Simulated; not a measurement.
Cubic ReO3 was calculated with LDA (PAW).

Run with plane-wave cutoff 520 eV, 14×14×14 k mesh, Fermi–Dirac smearing 0.05 eV, no spin polarisation, scalar-relativistic PAW data made under PBE.

Energies at three volumes about the minimum:

```
V (Å³/atom)  E − E_lowest (meV/atom)
-----------  -----------------------
12.647                          4.58
12.905                          0.00
13.163                          4.26
```

Question: Fit a parabola by hand: where is the minimum, what lattice constant follows, and what is the bulk modulus?

Answer: Slopes: (0.00 − 4.58)/(12.905 − 12.647) = -17.752 and (4.26 − 0.00)/(13.163 − 12.905) = 16.512 meV/Å³. Curvature E″ = 2 × (16.512 − (-17.752))/(13.163 − 12.647) = 132.806 meV/Å⁶. From the middle of the first interval, the slope vanishes at V0 = 12.7760 − (-17.752)/132.806 = 12.910 Å³/atom. B = V0 E″ = 12.910 × 132.806 meV/Å³ × 0.1602 GPa per meV/Å³ = 275 GPa. With 4 atoms in the cube, a = (4 × 12.910)^(1/3) = 3.724 Å. The full Birch–Murnaghan fit to all volumes gives V0 = 12.905 Å³/atom and B0 = 274 GPa.

Measured, for comparison: lattice constant a 3.750 Å (12 K, zero-point motion not removed; as tabulated in Božin et al. (2012), arXiv:1206.7116).

The program is an electronic-structure code.
